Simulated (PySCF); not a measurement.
**Reproducing measurements on C5H12O**

**What was measured.**

From Abu-samha, Wang, Carroll, Saethre, Boerve, Phys. Chem. Chem. Phys. 2026 (oxygen 1s photoelectron spectroscopy of gaseous alcohols), for the gas: O 1s binding energy of O6 538.539 eV; C 1s binding energy of C5 292.009 eV.

The results are set against them at the end.

Species: C₅H₁₂O.
Atom-mapped SMILES: `[CH3:1][CH2:2][CH2:3][CH2:4][CH2:5][OH:6]` (hydrogens: H7, H8, H9 on C1; H10, H11 on C2; H12, H13 on C3; H14, H15 on C4; H16, H17 on C5; H18 on O6)

Geometry (PBE0-D3(BJ)/def2-TZVP, Å), atoms numbered from 1 in this order:
```xyz
18
C5H12O angstrom
C      2.725    0.318    0.427
C      1.379    0.722   -0.146
C      0.270   -0.260    0.194
C     -1.082    0.138   -0.374
C     -2.177   -0.853   -0.034
O     -3.426   -0.521   -0.605
H      3.035   -0.661    0.049
H      2.685    0.251    1.518
H      3.506    1.036    0.166
H      1.104    1.717    0.223
H      1.454    0.815   -1.236
H      0.196   -0.356    1.285
H      0.542   -1.255   -0.178
H     -1.021    0.233   -1.463
H     -1.361    1.128    0.010
H     -1.925   -1.840   -0.431
H     -2.261   -0.957    1.058
H     -3.673    0.354   -0.296
```

Runs made with PySCF (gas phase, on this PBE0-D3(BJ)/def2-TZVP geometry; non-relativistic but for the core-level run):

```csv
level,job,basis functions
"delta-SCF UKS SCAN, pcX-3 on the ionised atom, pcseg-2 elsewhere, spin-free X2C","ΔSCF core ionisation, 6 holes",402
```

**Comparison with experiment**

**Core binding energies.** Delta-SCF UKS SCAN, pcX-3 on the ionised atom, pcseg-2 elsewhere, spin-free X2C (PySCF).

```json
{"level and atom": "O 1s, O6", "computed (eV)": "538.52", "measured (eV)": "538.539", "computed − measured (eV)": "-0.02"}
{"level and atom": "C 1s, C5", "computed (eV)": "291.91", "measured (eV)": "292.009", "computed − measured (eV)": "-0.10"}
```

Sources, in the order of the opening: Abu-samha, Wang, Carroll, Saethre, Boerve, Phys. Chem. Chem. Phys. 2026 (oxygen 1s photoelectron spectroscopy of gaseous alcohols). Against the first value of each row the mean signed difference is -0.06 eV and the largest in size -0.10 eV. The computed values are vertical, without vibrational structure; measured positions hang on the energy calibration. 

The geometry is computed, not the measured one. Where a level misses, the cause wasn't examined.

Run time: the PySCF run behind this (18 atoms in its input) took 2.9 min on 2 threads of Intel Xeon Platinum 8259CL, with a peak memory of 2.3 GiB. The host was shared with other jobs, which can slow a run.
